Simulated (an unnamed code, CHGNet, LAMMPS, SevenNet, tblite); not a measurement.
## Ladder of methods for the elastic constant C13 of wurtzite GaN

Reference value: 106 GPa (measured, temperature not stated, not corrected to a static lattice, our sources range from 92.0 to 106; as tabulated in Oses et al. (2018), arXiv:1811.08464).

```tsv
level (code)	value (GPa)	cell (Å³/atom)
ionic model zapol1997 (shell model, LAMMPS)	142	11.63
Stillinger–Weber GaN.sw (LAMMPS)	124	11.48
GFN1-xTB (tblite)	42.5	12.90
CHGNet-r²SCAN	140	11.42
SevenNet-l3i5	86.8	11.73
LDA (unnamed code)	101	11.05
PBE (unnamed code)	[?]	11.76
PBEsol (unnamed code)	[?]	11.37
r²SCAN (unnamed code)	[?]	11.37
```

Task: Complete the blanks.

Result: 
- PBE (unnamed code), value (GPa): 80.2
- PBEsol (unnamed code), value (GPa): 92.9
- r²SCAN (unnamed code), value (GPa): 94.9

Differences against the reference: ionic model zapol1997 +34 %, Stillinger–Weber GaN.sw +17.0 %, GFN1-xTB -60 %, CHGNet-r²SCAN +32 %, SevenNet-l3i5 -18.1 %, LDA -4.7 %, PBE -24 %, PBEsol -12.4 %, r²SCAN -10.5 %.

Leaving aside ionic model zapol1997 (such potentials are often fitted to it), Stillinger–Weber GaN.sw (such potentials are often fitted to it): The reference's temperature isn't stated, so close values are not ranked against it. Off by more than 33 %, or 46 % on the side where a correction would as a rule narrow the miss (bounds picked here): GFN1-xTB (-60 %).

The measured value isn't corrected to a static lattice, so vibrations enter the comparison.  GFN1-xTB: the method was fitted mainly to molecules. GFN1-xTB: the run uses a supercell at the zone centre in place of a k mesh. Each level is taken at its own relaxed cell. Cutoffs differ between the levels. The unnamed code's density-functional and Hartree–Fock values are scalar-relativistic unless marked +SOC, with PAW data made under PBE.

Empirical potentials (Stillinger–Weber GaN.sw, ionic model zapol1997) are fitted to chosen data: where that held the value shown, agreement is built in, and what lay outside the fit can be far off. Machine-learned potentials (CHGNet-r²SCAN, SevenNet-l3i5) are trained on DFT data: a solid inside that data is no test of them.

Differences are worked out from the printed values.
